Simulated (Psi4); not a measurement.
# HSE06/cc-pVDZ run of C4H4 (1-buten-3-yne)

Aim: the energy change on altering one bond length of C4H4 (1-buten-3-yne) at HSE06/cc-pVDZ, from 2 runs. 

The calculation is run with Psi4 1.11.

**Experimental background.**

From NIST CCCBDB, for the gas: dipole moment 0.22 D.

The runs below are set against these values where they give the same quantity.

### Step 1. The molecule

C4H4 has 8 atoms, charge 0, and is taken as a singlet. SMILES: `C#CC=C`. The shape is that of a PBE0-D4/def2-TZVP optimisation.

Bond lengths: C1–C2 1.203 Å, C2–C3 1.418 Å, C3–C4 1.332 Å, C1–H5 1.064 Å, C3–H6 1.087 Å, C4–H7 1.083 Å, C4–H8 1.083 Å. Angles: C1–C2–C3 178.4°, C2–C3–C4 124.2°, C2–C1–H5 179.5°, C2–C3–H6 116.0°, C4–C3–H6 119.8°, C3–C4–H7 120.7°, C3–C4–H8 121.4°, H7–C4–H8 117.8°.

### Step 2. Energy and gradient at HSE06/cc-pVDZ

input.in reads:

```
memory 2200 mb

molecule system {
  0 1
  C     -1.091410     1.580200    -0.894340
  C     -0.344360     0.836000    -0.315100
  C      0.557310    -0.009980     0.378930
  C      0.447630    -1.336260     0.433930
  H     -1.757270     2.231190    -1.409380
  H      1.379720     0.485740     0.888310
  H      1.169620    -1.929270     0.981270
  H     -0.361240    -1.857610    -0.063610
  symmetry c1
  no_reorient
  no_com
}

set {
  basis cc-pVDZ
  puream true
  e_convergence 1e-09
  d_convergence 1e-08
  scf_type pk
  dft_radial_points 99
  dft_spherical_points 590
}

result, w = gradient('hse06', return_wfn=True)
oeprop(w, 'QUADRUPOLE', 'DIPOLE', 'WIBERG_LOWDIN_INDICES')
```

Started as:

```
psi4 -n 1 input.in input.out
```

input.out:

```text
[...]
  Running in c1 symmetry.
[...]
  Nuclear repulsion =   90.450175795155275
[...]
  Multiplicity = 1
[...]
  Nalpha       = 14
  Nbeta        = 14
[...]
    Number of basis functions: 76
[...]
   @RKS iter   1:  -154.30959685901644   -4.17802e-01   8.26753e-03 DIIS/ADIIS
[...]
   @RKS iter  12:  -154.55937249982793    5.13296e-11   3.95786e-10 DIIS
[...]
    Orbital Energies [Eh]
    ---------------------
    Doubly Occupied:
       1A    -10.247786     2A    -10.232065     3A    -10.226345
       4A    -10.220222     5A     -0.817998     6A     -0.743014
       7A     -0.624456     8A     -0.529999     9A     -0.492471
      10A     -0.447880    11A     -0.379111    12A     -0.338323
      13A     -0.276200    14A     -0.244646
[...]
  @RKS Final Energy:  -154.55937249982793
   => Energetics <=
    Nuclear Repulsion Energy =             90.4501757951552747
    One-Electron Energy =                -385.4936387533668949
    Two-Electron Energy =                 158.3208742574786072
    DFT Exchange-Correlation Energy =     -17.8367837990948921
    Empirical Dispersion Energy =           0.0000000000000000
    VV10 Nonlocal Energy =                  0.0000000000000000
    Total Energy =                       -154.5593724998279299
[...]
  -Total Gradient:
     Atom            X                  Y                   Z
    ------   -----------------  -----------------  -----------------
       1        0.011060218026    -0.011184834756     0.008590775224
       2       -0.012076844484     0.011876912102    -0.009355372676
       3        0.000888883767    -0.004372536239     0.001031165959
       4        0.000192596725     0.004016425451    -0.000262884112
       5        0.004038680142    -0.003904388373     0.003121140023
       6       -0.004491387706    -0.002675698090    -0.002779294324
       7       -0.004176326090     0.003354485771    -0.003164531122
       8        0.004562390962     0.002891252734     0.002817628248
[...]
 Multipole Moments:
 ------------------------------------------------------------------------------------
     Multipole            Electronic (a.u.)      Nuclear  (a.u.)        Total (a.u.)
 ------------------------------------------------------------------------------------
 L = 1.  Multiply by 2.5417464519 to convert [e a0] to [Debye]
 Dipole X            :          4.1450098           -4.0707535            0.0742563
 Dipole Y            :        -10.2260044           10.1096757           -0.1163287
 Dipole Z            :          3.8088474           -3.7471190            0.0617283
 Magnitude           :                                                    0.1511845
 L = 2.  Multiply by 1.3450342976 to convert [e a0^2] to [Debye ang]
 Quadrupole XX       :        -78.5529089           62.1882739          -16.3646350
 Quadrupole XY       :         71.9564392          -73.3266245           -1.3701853
[...]
```

Run time: 1.8 min. Hardware: 1 thread of Intel Xeon at 2.50GHz (Skylake/Cascade Lake), shared host; peak memory 1.2 GiB.

### Step 3. The distorted shape: a single-point energy at HSE06/cc-pVDZ

job.py reads:

```python
import psi4

psi4.set_memory('2200 MB')
psi4.set_num_threads(1)
psi4.set_output_file('run.log', False)

m = psi4.geometry("""
0 1
C     -0.991517     1.482537    -0.817073
C     -0.244467     0.738337    -0.237833
C      0.657203    -0.107643     0.456197
C      0.547523    -1.433923     0.511197
H     -1.757270     2.231190    -1.409380
H      1.479613     0.388077     0.965577
H      1.269513    -2.026933     1.058537
H     -0.261347    -1.955273     0.013657
units angstrom
symmetry c1
""")

psi4.set_options({
    'basis': 'cc-pVDZ',
    'puream': True,
    'e_convergence': 1e-09,
    'd_convergence': 1e-08,
    'scf_type': 'pk',
    'dft_radial_points': 99,
    'dft_spherical_points': 590,
})

E, wfn = psi4.energy('hse06', return_wfn=True)
psi4.oeprop(wfn, 'MAYER_INDICES', 'DIPOLE', 'QUADRUPOLE', title='HSE06')
print('E =', round(E, 9))
```

Started as:

```
python job.py
```

run.log:

```text
[...]
  Running in c1 symmetry.
[...]
  Nuclear repulsion =   89.899816965977223
[...]
  Multiplicity = 1
[...]
  Nalpha       = 14
  Nbeta        = 14
[...]
    Number of basis functions: 76
[...]
   @RKS iter   1:  -154.28028202566711   -4.24816e-01   8.48808e-03 ADIIS/DIIS
[...]
   @RKS iter  11:  -154.54630413223941   -7.25890e-11   4.94982e-09 DIIS
[...]
    Orbital Energies [Eh]
    ---------------------
    Doubly Occupied:
       1A    -10.247089     2A    -10.232398     3A    -10.231053
       4A    -10.225121     5A     -0.817005     6A     -0.740484
       7A     -0.620830     8A     -0.512919     9A     -0.474949
      10A     -0.445445    11A     -0.378043    12A     -0.337427
      13A     -0.275160    14A     -0.243604
[...]
  @RKS Final Energy:  -154.54630413223941
   => Energetics <=
    Nuclear Repulsion Energy =             89.8998169659772230
    One-Electron Energy =                -384.4722001281099892
    Two-Electron Energy =                 157.8235734031129880
    DFT Exchange-Correlation Energy =     -17.7974943732196209
    Empirical Dispersion Energy =           0.0000000000000000
    VV10 Nonlocal Energy =                  0.0000000000000000
    Total Energy =                       -154.5463041322394133
[...]
 Multipole Moments:
 ------------------------------------------------------------------------------------
     Multipole            Electronic (a.u.)      Nuclear  (a.u.)        Total (a.u.)
 ------------------------------------------------------------------------------------
 L = 1.  Multiply by 2.5417464519 to convert [e a0] to [Debye]
 Dipole X            :         -0.6281795            0.6588034            0.0306239
 Dipole Y            :          1.6956285           -1.7662085           -0.0705800
 Dipole Z            :         -0.5914605            0.6191386            0.0276781
 Magnitude           :                                                    0.0817645
 L = 2.  Multiply by 1.3450342976 to convert [e a0^2] to [Debye ang]
 Quadrupole XX       :        -79.0279516           62.8451473          -16.1828043
 Quadrupole XY       :         71.5074975          -73.2457879           -1.7382905
[...]
```

Standard output:

```text
E = -154.546304132
```

Run time: 75 s. Hardware: 1 thread of Intel Xeon at 2.50GHz (Skylake/Cascade Lake), shared host; peak memory 1.2 GiB.

### Step 4. What came out

At HSE06/cc-pVDZ:

| quantity | value |
| --- | --- |
| first shape: total energy | -154.55937 Eh |
| first shape: dipole moment | 0.38 D |
| first shape: HOMO energy | -6.66 eV |
| first shape: LUMO energy | -1.11 eV |
| first shape: HOMO–LUMO gap | 5.54 eV |
| first shape: largest force on an atom | 0.995 eV/Å |
| distorted shape: total energy | -154.54630 Eh |
| distorted shape: dipole moment | 0.21 D |
| distorted shape: HOMO energy | -6.63 eV |
| distorted shape: LUMO energy | -1.08 eV |
| distorted shape: HOMO–LUMO gap | 5.55 eV |
| energy change with the C1–H5 bond stretched from 1.064 to 1.224 Å | 0.356 eV |

What this shows: With the C1–H5 bond stretched from 1.064 to 1.224 Å the energy rises by 0.36 eV (34.3 kJ/mol). The first shape isn't relaxed at this level, so the change isn't measured from a minimum. The largest force (first shape) is 1.00 eV/Å: the shape isn't a stationary point for this species at this level. Experiment gives 0.22 D for the dipole moment (NIST CCCBDB), so the computed value is 0.16 D (75 %) too high.
